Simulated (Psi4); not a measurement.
# C5H6 (cyclopentadiene) at B3LYP/6-31G(d) (spherical functions)

Aim: the energy change on altering one bond length of C5H6 (cyclopentadiene) at B3LYP/6-31G* (spherical functions), from 2 runs. 

The results are computed with Psi4 1.11.

**Experimental background.**

From NIST CCCBDB, for the gas: dipole moment 0.42 D.

The runs below are set against these values where they give the same quantity.

## 1. The molecule

C5H6 has 11 atoms, charge 0, and is taken as a singlet. As SMILES, `C1=CCC=C1`. The coordinates come from a PBE0-D4/def2-TZVP relaxation.

Bond lengths: C1–C2 1.342 Å, C2–C3 1.493 Å, C3–C4 1.493 Å, C1–C5 1.460 Å, C4–C5 1.342 Å, C1–H6 1.082 Å, C2–H7 1.081 Å, C3–H8 1.098 Å, C3–H9 1.098 Å, C4–H10 1.081 Å, C5–H11 1.082 Å. Some angles: C1–C2–C3 109.1°, C2–C1–C5 109.2°, C2–C3–C4 103.4°, C3–C4–C5 109.1°, C1–C5–C4 109.2°, C1–C2–H7 126.8°, C3–C2–H7 124.1°, C2–C1–H6 126.1°, C5–C1–H6 124.7°, C2–C3–H8 112.0°.

## 2. Energy and forces at B3LYP/6-31G(d) (spherical functions)

Contents of c5h6.inp:

```
memory 1600 mb

molecule system {
  0 1
  C
  C 1 r2
  C 2 r3 1 a3
  C 3 r4 2 a4 1 d4
  C 4 r5 3 a5 2 d5
  H 1 r6 2 a6 3 d6
  H 2 r7 1 a7 6 d7
  H 3 r8 2 a8 7 d8
  H 3 r9 8 a9 2 d9
  H 4 r10 5 a10 1 d10
  H 5 r11 4 a11 10 d11

  r2 = 1.342102
  r3 = 1.492525
  a3 = 109.07133
  r4 = 1.492526
  a4 = 103.42467
  d4 = 0.03115
  r5 = 1.342102
  a5 = 109.07015
  d5 = -0.01613
  r6 = 1.082399
  a6 = 126.12314
  d6 = 179.96543
  r7 = 1.08126
  a7 = 126.81231
  d7 = -0.01179
  r8 = 1.097976
  a8 = 111.96016
  d8 = 59.28818
  r9 = 1.098072
  a9 = 105.79836
  d9 = 122.18419
  r10 = 1.081241
  a10 = 126.81204
  d10 = 179.97972
  r11 = 1.082452
  a11 = 126.12143
  d11 = 0.0085
  symmetry c1
}

set {
  reference rks
  puream true
  e_convergence 1e-09
  d_convergence 1e-08
  scf_type pk
  dft_radial_points 99
  dft_spherical_points 590
}

e, wfn = gradient("b3lyp/6-31G*", return_wfn=True)
oeprop(wfn, "DIPOLE", "LOWDIN_CHARGES", "QUADRUPOLE")
```

Run with:

```sh
psi4 -i c5h6.inp -o c5h6.out -n 1
```

c5h6.out:

```text
[...]
  Running in c1 symmetry.
[...]
  Nuclear repulsion =  157.413910883216829
[...]
  Multiplicity = 1
[...]
  Nalpha       = 18
  Nbeta        = 18
[...]
    Number of basis functions: 82
[...]
   @RKS iter   1:  -193.76405377450695   -6.21578e-02   9.19822e-03 ADIIS/DIIS
[...]
   @RKS iter  10:  -194.09667988672604   -4.71800e-12   7.23363e-09 DIIS
[...]
    Orbital Energies [Eh]
    ---------------------
    Doubly Occupied:
       1A    -10.178585     2A    -10.170555     3A    -10.170334
       4A    -10.169041     5A    -10.169026     6A     -0.852381
       7A     -0.699171     8A     -0.698531     9A     -0.545784
      10A     -0.524845    11A     -0.509819    12A     -0.432444
      13A     -0.392246    14A     -0.368454    15A     -0.354633
      16A     -0.353820    17A     -0.294460    18A     -0.211585
[...]
  @RKS Final Energy:  -194.09667988672604
   => Energetics <=
    Nuclear Repulsion Energy =            157.4139108832168290
    One-Electron Energy =                -571.7198269461885047
    Two-Electron Energy =                 244.0026308229868732
    DFT Exchange-Correlation Energy =     -23.7933946467412305
    Empirical Dispersion Energy =           0.0000000000000000
    VV10 Nonlocal Energy =                  0.0000000000000000
    Total Energy =                       -194.0966798867260366
[...]
  -Total Gradient:
     Atom            X                  Y                   Z
    ------   -----------------  -----------------  -----------------
       1       -0.000026421312    -0.005555694871     0.005396274300
       2        0.000070876423    -0.006838341460    -0.004976978716
       3       -0.000140531678     0.002514652606    -0.007222288418
       4        0.000034910194     0.008432809782     0.000349467791
       5        0.000047173072     0.001010944679     0.007721342155
       6       -0.000019900030    -0.001511799633     0.001582766232
       7        0.000007681975    -0.001519747581    -0.001424222619
       8        0.001594324937     0.000592840542    -0.001698467690
       9       -0.001544864011     0.000596149856    -0.001701400253
      10       -0.000007031247     0.002088478850    -0.000171667603
      11       -0.000016215363     0.000189613692     0.002144952524
[...]
 Multipole Moments:
 ------------------------------------------------------------------------------------
     Multipole            Electronic (a.u.)      Nuclear  (a.u.)        Total (a.u.)
 ------------------------------------------------------------------------------------
 L = 1.  Multiply by 2.5417464519 to convert [e a0] to [Debye]
 Dipole X            :          0.0003679           -0.0006390           -0.0002711
 Dipole Y            :          0.3462952           -0.4048860           -0.0585908
 Dipole Z            :         -0.9935055            1.1616506            0.1681451
 Magnitude           :                                                    0.1780611
 L = 2.  Multiply by 1.3450342976 to convert [e a0^2] to [Debye ang]
 Quadrupole XX       :        -29.2555411            5.4776801          -23.7778610
 Quadrupole XY       :          0.0407046           -0.0414650           -0.0007604
[...]
```

Wall time 17 s (1 thread of Intel Xeon 6975P-C (Granite Rapids), shared host); peak memory 1 GiB.

## 3. The distorted shape: the energy at B3LYP/6-31G(d) (spherical functions)

Contents of c5h6_ase.py:

```python
import numpy as np
from ase.calculators.psi4 import Psi4
from ase import Atoms

a = Atoms(['C', 'C', 'C', 'C', 'C', 'H', 'H', 'H', 'H', 'H', 'H'], positions=[
    [-1.175422, 0.394790, -0.096830],
    [-0.712522, -0.025410, 1.090770],
    [0.711478, -0.445610, 0.938170],
    [0.991378, -0.202810, -0.507630],
    [-0.113922, 0.284590, -1.092430],
    [-2.174022, 0.759890, -0.299530],
    [-1.259822, -0.064410, 2.022470],
    [0.860978, -1.497710, 1.214370],
    [1.381578, 0.132290, 1.588370],
    [1.943078, -0.398010, -0.982230],
    [-0.232600, 0.597500, -2.291400],
])
calc = Psi4(atoms=a, method='b3lyp', basis='6-31G*', memory='1600MB', num_threads=1, charge=0, multiplicity=1, label='calc')
calc.psi4.set_options({'puream': True, 'e_convergence': 1e-09, 'd_convergence': 1e-08, 'scf_type': 'pk', 'dft_radial_points': 99, 'dft_spherical_points': 590})
a.calc = calc

print(f'energy: {a.get_potential_energy():.6f} eV')
```

Run with:

```sh
python c5h6_ase.py
```

calc.dat:

```text
[...]
  Running in c1 symmetry.
[...]
  Nuclear repulsion =  156.745752892450753
[...]
  Multiplicity = 1
[...]
  Nalpha       = 18
  Nbeta        = 18
[...]
    Number of basis functions: 82
[...]
   @RKS iter   1:  -193.74210711176937   -9.10945e-02   9.30614e-03 ADIIS/DIIS
[...]
   @RKS iter  12:  -194.08434795213662   -1.64846e-12   3.37725e-09 DIIS
[...]
    Orbital Energies [Eh]
    ---------------------
    Doubly Occupied:
       1A    -10.186144     2A    -10.180457     3A    -10.172749
       4A    -10.170814     5A    -10.170788     6A     -0.853852
       7A     -0.700425     8A     -0.695550     9A     -0.545388
      10A     -0.520225    11A     -0.499739    12A     -0.433910
      13A     -0.388305    14A     -0.369967    15A     -0.355697
      16A     -0.346448    17A     -0.295795    18A     -0.212845
[...]
  @RKS Final Energy:  -194.08434795213662
   => Energetics <=
    Nuclear Repulsion Energy =            156.7457528924507528
    One-Electron Energy =                -570.3820165604174690
    Two-Electron Energy =                 243.3022920038571044
    DFT Exchange-Correlation Energy =     -23.7503762880270166
    Empirical Dispersion Energy =           0.0000000000000000
    VV10 Nonlocal Energy =                  0.0000000000000000
    Total Energy =                       -194.0843479521366248
[...]
 Multipole Moments:
 ------------------------------------------------------------------------------------
     Multipole            Electronic (a.u.)      Nuclear  (a.u.)        Total (a.u.)
 ------------------------------------------------------------------------------------
 L = 1.  Multiply by 2.5417464519 to convert [e a0] to [Debye]
 Dipole X            :         -0.6349518            0.7477409            0.1127891
 Dipole Y            :          0.3299452           -0.4063256           -0.0763804
 Dipole Z            :         -0.5524088            0.7269507            0.1745419
 Magnitude           :                                                    0.2214051
[...]
```

On the terminal:

```text
energy: -5281.304113 eV
```

Wall time 16 s (1 thread of Intel Xeon 6975P-C (Granite Rapids), shared host); peak memory 0.99 GiB.

## 4. Summary of results

Level: B3LYP/6-31G* (spherical functions).

| quantity | value |
| --- | --- |
| first shape: total energy | -194.09668 Eh |
| first shape: dipole moment | 0.45 D |
| first shape: HOMO energy | -5.76 eV |
| first shape: LUMO energy | -0.23 eV |
| first shape: HOMO–LUMO gap | 5.53 eV |
| first shape: largest force on an atom | 0.435 eV/Å |
| distorted shape: total energy | -194.08435 Eh |
| distorted shape: dipole moment | 0.56 D |
| distorted shape: HOMO energy | -5.79 eV |
| distorted shape: LUMO energy | -0.25 eV |
| distorted shape: HOMO–LUMO gap | 5.54 eV |
| energy change with the C5–H11 bond stretched from 1.082 to 1.245 Å | 0.336 eV |

What this shows: With the C5–H11 bond stretched from 1.082 to 1.245 Å the energy rises by 0.34 eV (7.7 kcal/mol). The first shape isn't relaxed at this level, so the change isn't measured from a minimum. The largest force (first shape) is 0.43 eV/Å: the shape isn't a stationary point for this species at this level. The measured dipole moment is 0.42 D (NIST CCCBDB); the computed value is 0.03 D (8 %) too high.
